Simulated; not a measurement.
**C2F (quartet): PBE, BLYP, r2SCAN, PBE0, B3LYP, r2SCANh over vertical spin and charge gaps and displaced geometries, cc-pVDZ**

How well do these functionals follow the top wave-function level for C2F (quartet) over vertical spin and charge gaps and displaced geometries?

Program: an electronic-structure code, Gaussian basis. Level of theory: cc-pVDZ, all electrons in the functionals. These are calculated values, not measurements.

Plan: PBE, BLYP, r2SCAN, PBE0, B3LYP, r2SCANh, at charge 0, quartet; charge 0, doublet; charge 0, sextet; charge 1, triplet; charge 1, quintet; displaced geometry v1; displaced geometry v2 (not every functional at every point).

27 further runs of the same task are left out: 6 for a known fault of the program, 11 that didn't finish, 10 set aside as unsound or not needed.

### Step 1. What is computed

The geometry is a PBE0/def2-TZVP stationary point (not a proven minimum).

3 atoms, charge 0, spin multiplicity 4.

Atoms are counted from 1 here; the program's logs count them from 0.

Bond lengths: C1–C2 1.444 Å, C2–F3 1.292 Å. Angles: C1–C2–F3 117.8°.

Coordinates:

```
atom    x (Å)     y (Å)     z (Å)
  C1  0.00000  -0.23065   1.38243
  C2  0.00000   0.50398   0.13872
  F3  0.00000  -0.17280  -0.96166
```

No dispersion term is added. B3LYP takes the VWN-RPA correlation.

The geometry shown and the zero of energy belong to the point charge 0, quartet. The yardstick, UCCSD(T), and other wave-function levels (R restricted, U unrestricted, valence and pair active spaces) come from earlier runs.

### Step 2. PBE, charge 0, quartet

File in.yaml:

```yaml
crystal:
  periodic: [false, false, false]
  atoms:
    - {symbol: C, position_ang: [0.000000, -0.230648, 1.382426]}
    - {symbol: C, position_ang: [0.000000, 0.503978, 0.138719]}
    - {symbol: F, position_ang: [0.000000, -0.172798, -0.961661]}
basis:
  gaussian: {orbitals: cc-pVDZ}
magnetization: {spin_polarized: true, initial_magnetization: 3}
hamiltonian: {xc: {name: PBE}}
output: {orbitals: {seedname: orbitals}}
```

Launch:

```console
dft run in.yaml --threads 1 --pin off --events-out ev --progress --plain --max-ram 2393MiB
```

Log, shortened:

```text
Functional definition: PBE
  name "PBE"
  cite "Perdew, Burke & Ernzerhof, Phys. Rev. Lett. 77, 3865 (1996) doi:10.1103/PhysRevLett.77.3865"
  parent pbe
[...]
496 factors; their error is unknown
[...]
mean field -4777.54550121 eV, -175.5715588329 hartree, gradient 3.3e-5 eV, S^2 3.752939; 4 other end points of the search recorded, 0 dependent functions left out
reference -4777.54551831 eV, -175.5715594612 hartree; 12, 9 occupied and 30, 33 virtual orbitals, 496 factors
Total energy: -4777.54551831 eV, -175.5715594612 hartree
```

Wall time 1.7 s (1 thread of Arm Neoverse V1, shared host).

From the report: ⟨S²⟩ of the determinant 3.753 (pure quartet: 3.75).

### Step 3. PBE, charge 0, doublet

in.yaml: that of step 2 with these lines changed.

```diff
@@ -8,3 +8,3 @@
   gaussian: {orbitals: cc-pVDZ}
-magnetization: {spin_polarized: true, initial_magnetization: 3}
+magnetization: {spin_polarized: true, initial_magnetization: 1}
 hamiltonian: {xc: {name: PBE}}
```

Same command.

Log, shortened:

```text
Functional definition: PBE
  name "PBE"
  cite "Perdew, Burke & Ernzerhof, Phys. Rev. Lett. 77, 3865 (1996) doi:10.1103/PhysRevLett.77.3865"
  parent pbe
[...]
496 factors; their error is unknown
[...]
mean field -4778.73306615 eV, -175.6152010392 hartree, gradient 4.9e-6 eV, S^2 0.787310; 8 other end points of the search recorded, 0 dependent functions left out
reference -4778.73308245 eV, -175.6152016386 hartree; 11, 10 occupied and 31, 32 virtual orbitals, 496 factors
Total energy: -4778.73308245 eV, -175.6152016386 hartree
```

Run time: 3.1 s. Hardware: 1 thread of Arm Neoverse V1, shared host.

From the report: ⟨S²⟩ of the determinant 0.787 (pure doublet: 0.75).

From charge 0, quartet: -27.4 kcal/mol.

### Step 4. PBE, charge 0, sextet

in.yaml: that of step 3 with these lines changed.

```diff
@@ -8,3 +8,3 @@
   gaussian: {orbitals: cc-pVDZ}
-magnetization: {spin_polarized: true, initial_magnetization: 1}
+magnetization: {spin_polarized: true, initial_magnetization: 5}
 hamiltonian: {xc: {name: PBE}}
```

The command is unchanged.

Log, shortened:

```text
Functional definition: PBE
  name "PBE"
  cite "Perdew, Burke & Ernzerhof, Phys. Rev. Lett. 77, 3865 (1996) doi:10.1103/PhysRevLett.77.3865"
  parent pbe
[...]
496 factors; their error is unknown
[...]
mean field -4773.44418215 eV, -175.4208381374 hartree, gradient 9.9e-6 eV, S^2 8.752568; 0 other end points of the search recorded, 0 dependent functions left out
reference -4773.44419885 eV, -175.4208387512 hartree; 13, 8 occupied and 29, 34 virtual orbitals, 496 factors
Total energy: -4773.44419885 eV, -175.4208387512 hartree
```

Wall time 0.84 s (1 thread of Arm Neoverse V1, shared host).

From the report: ⟨S²⟩ of the determinant 8.753 (pure sextet: 8.75).

From charge 0, quartet: +94.6 kcal/mol.

### Step 5. PBE, charge 1, triplet

in.yaml: that of step 4 with these lines changed.

```diff
@@ -8,3 +8,4 @@
   gaussian: {orbitals: cc-pVDZ}
-magnetization: {spin_polarized: true, initial_magnetization: 5}
+total_charge: 1
+magnetization: {spin_polarized: true, initial_magnetization: 2}
 hamiltonian: {xc: {name: PBE}}
```

Launched as before.

Log, shortened:

```text
Functional definition: PBE
  name "PBE"
  cite "Perdew, Burke & Ernzerhof, Phys. Rev. Lett. 77, 3865 (1996) doi:10.1103/PhysRevLett.77.3865"
  parent pbe
[...]
496 factors; their error is unknown
[...]
mean field -4768.20198469 eV, -175.2281909340 hartree, gradient 2.8e-5 eV, S^2 2.052137; 0 other end points of the search recorded, 0 dependent functions left out
reference -4768.20200305 eV, -175.2281916088 hartree; 11, 9 occupied and 31, 33 virtual orbitals, 496 factors
Total energy: -4768.20200305 eV, -175.2281916088 hartree
```

Run time: 0.84 s. Hardware: 1 thread of Arm Neoverse V1, shared host.

From the report: ⟨S²⟩ of the determinant 2.052 (pure triplet: 2.00).

From charge 0, quartet: +215.5 kcal/mol.

### Step 6. PBE, charge 1, quintet

in.yaml: that of step 5 with these lines changed.

```diff
@@ -9,3 +9,3 @@
 total_charge: 1
-magnetization: {spin_polarized: true, initial_magnetization: 2}
+magnetization: {spin_polarized: true, initial_magnetization: 4}
 hamiltonian: {xc: {name: PBE}}
```

The command is unchanged.

Log, shortened:

```text
Functional definition: PBE
  name "PBE"
  cite "Perdew, Burke & Ernzerhof, Phys. Rev. Lett. 77, 3865 (1996) doi:10.1103/PhysRevLett.77.3865"
  parent pbe
[...]
496 factors; their error is unknown
[...]
mean field -4766.18120852 eV, -175.1539287796 hartree, gradient 1.7e-5 eV, S^2 6.002268; 0 other end points of the search recorded, 0 dependent functions left out
reference -4766.18122917 eV, -175.1539295385 hartree; 12, 8 occupied and 30, 34 virtual orbitals, 496 factors
Total energy: -4766.18122917 eV, -175.1539295385 hartree
```

Run time: 0.72 s. Hardware: 1 thread of Arm Neoverse V1, shared host.

From the report: ⟨S²⟩ of the determinant 6.002 (pure quintet: 6.00).

From charge 0, quartet: +262.1 kcal/mol.

### Step 7. PBE, displaced geometry v1

File in.yaml:

```yaml
crystal:
  periodic: [false, false, false]
  atoms:
    - {symbol: C, position_ang: [-0.020581, -0.245205, 1.409284]}
    - {symbol: C, position_ang: [-0.021414, 0.473279, 0.154424]}
    - {symbol: F, position_ang: [0.026550, -0.144187, -0.988569]}
basis:
  gaussian: {orbitals: cc-pVDZ}
magnetization: {spin_polarized: true, initial_magnetization: 3}
hamiltonian: {xc: {name: PBE}}
output: {orbitals: {seedname: orbitals}}
```

The command is unchanged.

Log, shortened:

```text
Functional definition: PBE
  name "PBE"
  cite "Perdew, Burke & Ernzerhof, Phys. Rev. Lett. 77, 3865 (1996) doi:10.1103/PhysRevLett.77.3865"
  parent pbe
[...]
496 factors; their error is unknown
[...]
mean field -4777.52584872 eV, -175.5708366171 hartree, gradient 3.5e-5 eV, S^2 3.752994; 4 other end points of the search recorded, 0 dependent functions left out
reference -4777.52586574 eV, -175.5708372426 hartree; 12, 9 occupied and 30, 33 virtual orbitals, 496 factors
Total energy: -4777.52586574 eV, -175.5708372426 hartree
```

It took 1.8 s on 1 thread of Arm Neoverse V1, shared host.

From the report: ⟨S²⟩ of the determinant 3.753 (pure quartet: 3.75).

From charge 0, quartet: +0.5 kcal/mol.

### Step 8. PBE, displaced geometry v2

File in.yaml:

```yaml
crystal:
  periodic: [false, false, false]
  atoms:
    - {symbol: C, position_ang: [0.085006, -0.222365, 1.377682]}
    - {symbol: C, position_ang: [-0.079868, 0.520635, 0.145569]}
    - {symbol: F, position_ang: [-0.003248, -0.188565, -0.962992]}
basis:
  gaussian: {orbitals: cc-pVDZ}
magnetization: {spin_polarized: true, initial_magnetization: 3}
hamiltonian: {xc: {name: PBE}}
output: {orbitals: {seedname: orbitals}}
```

The command is unchanged.

Log, shortened:

```text
Functional definition: PBE
  name "PBE"
  cite "Perdew, Burke & Ernzerhof, Phys. Rev. Lett. 77, 3865 (1996) doi:10.1103/PhysRevLett.77.3865"
  parent pbe
[...]
496 factors; their error is unknown
[...]
mean field -4777.57650875 eV, -175.5726983390 hartree, gradient 3.3e-5 eV, S^2 3.752926; 4 other end points of the search recorded, 0 dependent functions left out
reference -4777.57652601 eV, -175.5726989731 hartree; 12, 9 occupied and 30, 33 virtual orbitals, 496 factors
Total energy: -4777.57652601 eV, -175.5726989731 hartree
```

It took 1.9 s on 1 thread of Arm Neoverse V1, shared host.

From the report: ⟨S²⟩ of the determinant 3.753 (pure quartet: 3.75).

From charge 0, quartet: -0.7 kcal/mol.

### Step 9. BLYP, charge 0, quartet

File in.yaml:

```yaml
crystal:
  periodic: [false, false, false]
  atoms:
    - {symbol: C, position_ang: [0.000000, -0.230648, 1.382426]}
    - {symbol: C, position_ang: [0.000000, 0.503978, 0.138719]}
    - {symbol: F, position_ang: [0.000000, -0.172798, -0.961661]}
basis:
  gaussian: {orbitals: cc-pVDZ}
magnetization: {spin_polarized: true, initial_magnetization: 3}
hamiltonian: {xc: {name: BLYP}}
```

The command is unchanged.

Log, shortened:

```text
Functional definition: BLYP
  name "BLYP"
  cite "Becke, Phys. Rev. A 38, 3098 (1988) doi:10.1103/PhysRevA.38.3098"
  cite "Lee, Yang & Parr, Phys. Rev. B 37, 785 (1988) doi:10.1103/PhysRevB.37.785"
[...]
496 factors; their error is unknown
[...]
mean field -4781.99384586 eV, -175.7350324834 hartree, gradient 3.0e-6 eV, S^2 3.753061; 4 other end points of the search recorded, 0 dependent functions left out
reference -4781.99402376 eV, -175.7350390212 hartree; 12, 9 occupied and 30, 33 virtual orbitals, 496 factors
Total energy: -4781.99402376 eV, -175.7350390212 hartree
```

Run time: 1.8 s. Hardware: 1 thread of Arm Neoverse V1, shared host.

From the report: ⟨S²⟩ of the determinant 3.753 (pure quartet: 3.75).

### Step 10. BLYP, charge 0, doublet

in.yaml: that of step 9 with these lines changed.

```diff
@@ -8,3 +8,3 @@
   gaussian: {orbitals: cc-pVDZ}
-magnetization: {spin_polarized: true, initial_magnetization: 3}
+magnetization: {spin_polarized: true, initial_magnetization: 1}
 hamiltonian: {xc: {name: BLYP}}
```

Same command.

Log, shortened:

```text
Functional definition: BLYP
  name "BLYP"
  cite "Becke, Phys. Rev. A 38, 3098 (1988) doi:10.1103/PhysRevA.38.3098"
  cite "Lee, Yang & Parr, Phys. Rev. B 37, 785 (1988) doi:10.1103/PhysRevB.37.785"
[...]
496 factors; their error is unknown
[...]
mean field -4783.24308190 eV, -175.7809410613 hartree, gradient 1.2e-5 eV, S^2 0.782361; 8 other end points of the search recorded, 0 dependent functions left out
reference -4783.24326152 eV, -175.7809476620 hartree; 11, 10 occupied and 31, 32 virtual orbitals, 496 factors
Total energy: -4783.24326152 eV, -175.7809476620 hartree
```

Wall time 3 s (1 thread of Arm Neoverse V1, shared host).

From the report: ⟨S²⟩ of the determinant 0.782 (pure doublet: 0.75).

From charge 0, quartet: -28.8 kcal/mol.

### Step 11. BLYP, charge 1, quintet

in.yaml: that of step 10 with these lines changed.

```diff
@@ -8,3 +8,4 @@
   gaussian: {orbitals: cc-pVDZ}
-magnetization: {spin_polarized: true, initial_magnetization: 1}
+total_charge: 1
+magnetization: {spin_polarized: true, initial_magnetization: 4}
 hamiltonian: {xc: {name: BLYP}}
```

The command is unchanged.

Log, shortened:

```text
Functional definition: BLYP
  name "BLYP"
  cite "Becke, Phys. Rev. A 38, 3098 (1988) doi:10.1103/PhysRevA.38.3098"
  cite "Lee, Yang & Parr, Phys. Rev. B 37, 785 (1988) doi:10.1103/PhysRevB.37.785"
[...]
496 factors; their error is unknown
[...]
mean field -4770.51237678 eV, -175.3130962773 hartree, gradient 1.8e-5 eV, S^2 6.002180; 0 other end points of the search recorded, 0 dependent functions left out
reference -4770.51257810 eV, -175.3131036755 hartree; 12, 8 occupied and 30, 34 virtual orbitals, 496 factors
Total energy: -4770.51257810 eV, -175.3131036755 hartree
```

It took 0.72 s on 1 thread of Arm Neoverse V1, shared host.

From the report: ⟨S²⟩ of the determinant 6.002 (pure quintet: 6.00).

From charge 0, quartet: +264.8 kcal/mol.

### Step 12. r2SCAN, charge 0, quartet

in.yaml: that of step 11 with these lines changed.

```diff
@@ -8,4 +8,3 @@
   gaussian: {orbitals: cc-pVDZ}
-total_charge: 1
-magnetization: {spin_polarized: true, initial_magnetization: 4}
-hamiltonian: {xc: {name: BLYP}}
+magnetization: {spin_polarized: true, initial_magnetization: 3}
+hamiltonian: {xc: {name: r2SCAN}}
```

Launched as before.

Log, shortened:

```text
Functional definition: r2SCAN
  name "r2SCAN"
  cite "Furness, Kaplan, Ning, Perdew & Sun, J. Phys. Chem. Lett. 11, 8208 (2020) doi:10.1021/acs.jpclett.0c02405"
  cite "Furness, Kaplan, Ning, Perdew & Sun, J. Phys. Chem. Lett. 11, 9248 (2020) doi:10.1021/acs.jpclett.0c03077"
  parent r2scan
[...]
496 factors; their error is unknown
[...]
mean field -4780.48342330 eV, -175.6795254783 hartree, gradient 2.3e-5 eV, S^2 3.756304; 1 other end points of the search recorded, 0 dependent functions left out
reference -4780.48342806 eV, -175.6795256532 hartree; 12, 9 occupied and 30, 33 virtual orbitals, 496 factors
Total energy: -4780.48342806 eV, -175.6795256532 hartree
```

It took 2.5 s on 1 thread of Arm Neoverse V1, shared host.

From the report: ⟨S²⟩ of the determinant 3.756 (pure quartet: 3.75).

### Step 13. r2SCAN, charge 0, doublet

in.yaml: that of step 12 with these lines changed.

```diff
@@ -8,3 +8,3 @@
   gaussian: {orbitals: cc-pVDZ}
-magnetization: {spin_polarized: true, initial_magnetization: 3}
+magnetization: {spin_polarized: true, initial_magnetization: 1}
 hamiltonian: {xc: {name: r2SCAN}}
```

The command is unchanged.

Log, shortened:

```text
Functional definition: r2SCAN
  name "r2SCAN"
  cite "Furness, Kaplan, Ning, Perdew & Sun, J. Phys. Chem. Lett. 11, 8208 (2020) doi:10.1021/acs.jpclett.0c02405"
  cite "Furness, Kaplan, Ning, Perdew & Sun, J. Phys. Chem. Lett. 11, 9248 (2020) doi:10.1021/acs.jpclett.0c03077"
  parent r2scan
[...]
496 factors; their error is unknown
[...]
mean field -4781.46827819 eV, -175.7157182279 hartree, gradient 3.2e-6 eV, S^2 0.884815; 7 other end points of the search recorded, 0 dependent functions left out
reference -4781.46828269 eV, -175.7157183933 hartree; 11, 10 occupied and 31, 32 virtual orbitals, 496 factors
Total energy: -4781.46828269 eV, -175.7157183933 hartree
```

It took 8 s on 1 thread of Arm Neoverse V1, shared host.

From the report: ⟨S²⟩ of the determinant 0.885 (pure doublet: 0.75).

From charge 0, quartet: -22.7 kcal/mol.

### Step 14. r2SCAN, charge 0, sextet

in.yaml: that of step 13 with these lines changed.

```diff
@@ -8,3 +8,4 @@
   gaussian: {orbitals: cc-pVDZ}
-magnetization: {spin_polarized: true, initial_magnetization: 1}
+magnetization: {spin_polarized: true, initial_magnetization: 5}
 hamiltonian: {xc: {name: r2SCAN}}
+output: {forces: true}
```

Same command.

Log:

```text
Functional definition: r2SCAN
  name "r2SCAN"
  cite "Furness, Kaplan, Ning, Perdew & Sun, J. Phys. Chem. Lett. 11, 8208 (2020) doi:10.1021/acs.jpclett.0c02405"
  cite "Furness, Kaplan, Ning, Perdew & Sun, J. Phys. Chem. Lett. 11, 9248 (2020) doi:10.1021/acs.jpclett.0c03077"
  parent r2scan
  parameter k0 = 0.174
  parameter k1 = 0.065
  parameter a1 = 4.9479
  exchange = r2scan_x(k0 = k0, k1 = k1, a1 = a1)
  correlation = r2scan_c
496 factors; their error is unknown
mean field evaluation 1: about -4774.2929 eV, gradient 1.9e1 eV
mean field evaluation 2: about -4772.8365 eV, gradient 3.4e1 eV
mean field evaluation 4: about -4777.0136 eV, gradient 1.9e0 eV
mean field evaluation 8: about -4777.0294 eV, gradient 5.0e-2 eV
mean field evaluation 16: about -4777.0056 eV, gradient 1.5e-5 eV
mean field -4777.00563698 eV, -175.5517191884 hartree, gradient 1.5e-5 eV, S^2 8.755214; 0 other end points of the search recorded, 0 dependent functions left out
the calculation of the forces begins
reference -4777.00564205 eV, -175.5517193746 hartree; 13, 8 occupied and 29, 34 virtual orbitals, 496 factors
Total energy: -4777.00564205 eV, -175.5517193746 hartree
Atom 0 at     0.000000    -0.230648     1.382426 Å, force     0.000000    -1.825321     3.016959 eV/Å
Atom 1 at     0.000000     0.503978     0.138719 Å, force    -0.000000     2.993756    -1.196719 eV/Å
Atom 2 at     0.000000    -0.172798    -0.961661 Å, force     0.000000    -1.168435    -1.820240 eV/Å
Dipole moment:     0.000000    -0.021850     0.088628 e Å
```

Wall time 2.1 s (1 thread of Arm Neoverse V1, shared host).

From the report: ⟨S²⟩ of the determinant 8.755 (pure sextet: 8.75).

From charge 0, quartet: +80.2 kcal/mol.

### Step 15. r2SCAN, charge 1, triplet

in.yaml: that of step 14 with these lines changed.

```diff
@@ -8,3 +8,4 @@
   gaussian: {orbitals: cc-pVDZ}
-magnetization: {spin_polarized: true, initial_magnetization: 5}
+total_charge: 1
+magnetization: {spin_polarized: true, initial_magnetization: 2}
 hamiltonian: {xc: {name: r2SCAN}}
```

Launched as before.

Log:

```text
Functional definition: r2SCAN
  name "r2SCAN"
  cite "Furness, Kaplan, Ning, Perdew & Sun, J. Phys. Chem. Lett. 11, 8208 (2020) doi:10.1021/acs.jpclett.0c02405"
  cite "Furness, Kaplan, Ning, Perdew & Sun, J. Phys. Chem. Lett. 11, 9248 (2020) doi:10.1021/acs.jpclett.0c03077"
  parent r2scan
  parameter k0 = 0.174
  parameter k1 = 0.065
  parameter a1 = 4.9479
  exchange = r2scan_x(k0 = k0, k1 = k1, a1 = a1)
  correlation = r2scan_c
496 factors; their error is unknown
mean field evaluation 1: about -4763.6314 eV, gradient 4.4e1 eV
mean field evaluation 2: about -4594.5109 eV, gradient 1.7e2 eV
mean field evaluation 4: about -4770.2370 eV, gradient 1.2e1 eV
mean field evaluation 8: about -4770.9326 eV, gradient 4.3e-1 eV
mean field evaluation 16: about -4770.9169 eV, gradient 1.3e-3 eV
mean field -4770.91687089 eV, -175.3279611617 hartree, gradient 8.0e-5 eV, S^2 2.186660; 0 other end points of the search recorded, 0 dependent functions left out
the calculation of the forces begins
reference -4770.91687546 eV, -175.3279613294 hartree; 11, 9 occupied and 31, 33 virtual orbitals, 496 factors
Total energy: -4770.91687546 eV, -175.3279613294 hartree
Atom 0 at     0.000000    -0.230648     1.382426 Å, force    -0.000000     1.260559    -0.207635 eV/Å
Atom 1 at     0.000000     0.503978     0.138719 Å, force     0.000000    -3.510778    -1.359886 eV/Å
Atom 2 at     0.000000    -0.172798    -0.961661 Å, force    -0.000000     2.250218     1.567521 eV/Å
Dipole moment:     0.000000     0.154466     0.414429 e Å
```

It took 2.6 s on 1 thread of Arm Neoverse V1, shared host.

From the report: ⟨S²⟩ of the determinant 2.187 (pure triplet: 2.00).

From charge 0, quartet: +220.6 kcal/mol.

### Step 16. r2SCAN, charge 1, quintet

in.yaml: that of step 15 with these lines changed.

```diff
@@ -9,3 +9,3 @@
 total_charge: 1
-magnetization: {spin_polarized: true, initial_magnetization: 2}
+magnetization: {spin_polarized: true, initial_magnetization: 4}
 hamiltonian: {xc: {name: r2SCAN}}
```

Same command.

Log:

```text
Functional definition: r2SCAN
  name "r2SCAN"
  cite "Furness, Kaplan, Ning, Perdew & Sun, J. Phys. Chem. Lett. 11, 8208 (2020) doi:10.1021/acs.jpclett.0c02405"
  cite "Furness, Kaplan, Ning, Perdew & Sun, J. Phys. Chem. Lett. 11, 9248 (2020) doi:10.1021/acs.jpclett.0c03077"
  parent r2scan
  parameter k0 = 0.174
  parameter k1 = 0.065
  parameter a1 = 4.9479
  exchange = r2scan_x(k0 = k0, k1 = k1, a1 = a1)
  correlation = r2scan_c
496 factors; their error is unknown
mean field evaluation 1: about -4762.6189 eV, gradient 4.4e1 eV
mean field evaluation 2: about -4657.7704 eV, gradient 1.5e2 eV
mean field evaluation 4: about -4769.2557 eV, gradient 5.7e0 eV
mean field evaluation 8: about -4769.4064 eV, gradient 1.6e-1 eV
mean field evaluation 16: about -4769.3827 eV, gradient 3.6e-5 eV
mean field -4769.38270130 eV, -175.2715814693 hartree, gradient 3.7e-5 eV, S^2 6.004407; 0 other end points of the search recorded, 0 dependent functions left out
the calculation of the forces begins
reference -4769.38270634 eV, -175.2715816543 hartree; 12, 8 occupied and 30, 34 virtual orbitals, 496 factors
Total energy: -4769.38270634 eV, -175.2715816543 hartree
Atom 0 at     0.000000    -0.230648     1.382426 Å, force    -0.000000     0.885232    -0.986570 eV/Å
Atom 1 at     0.000000     0.503978     0.138719 Å, force     0.000000    -2.222404    -0.631673 eV/Å
Atom 2 at     0.000000    -0.172798    -0.961661 Å, force     0.000000     1.337172     1.618243 eV/Å
Dipole moment:     0.000000     0.073658     0.568298 e Å
```

It took 2.2 s on 1 thread of Arm Neoverse V1, shared host.

From the report: ⟨S²⟩ of the determinant 6.004 (pure quintet: 6.00).

From charge 0, quartet: +256.0 kcal/mol.

### Step 17. r2SCAN, displaced geometry v1

File in.yaml:

```yaml
crystal:
  periodic: [false, false, false]
  atoms:
    - {symbol: C, position_ang: [-0.020581, -0.245205, 1.409284]}
    - {symbol: C, position_ang: [-0.021414, 0.473279, 0.154424]}
    - {symbol: F, position_ang: [0.026550, -0.144187, -0.988569]}
basis:
  gaussian: {orbitals: cc-pVDZ}
magnetization: {spin_polarized: true, initial_magnetization: 3}
hamiltonian: {xc: {name: r2SCAN}}
```

Launched as before.

Log, shortened:

```text
Functional definition: r2SCAN
  name "r2SCAN"
  cite "Furness, Kaplan, Ning, Perdew & Sun, J. Phys. Chem. Lett. 11, 8208 (2020) doi:10.1021/acs.jpclett.0c02405"
  cite "Furness, Kaplan, Ning, Perdew & Sun, J. Phys. Chem. Lett. 11, 9248 (2020) doi:10.1021/acs.jpclett.0c03077"
  parent r2scan
[...]
496 factors; their error is unknown
[...]
mean field -4780.46171577 eV, -175.6787277411 hartree, gradient 2.4e-5 eV, S^2 3.756312; 1 other end points of the search recorded, 0 dependent functions left out
reference -4780.46172052 eV, -175.6787279159 hartree; 12, 9 occupied and 30, 33 virtual orbitals, 496 factors
Total energy: -4780.46172052 eV, -175.6787279159 hartree
```

Run time: 4.1 s. Hardware: 1 thread of Arm Neoverse V1, shared host.

From the report: ⟨S²⟩ of the determinant 3.756 (pure quartet: 3.75).

From charge 0, quartet: +0.5 kcal/mol.

[end of part 1 of 3]
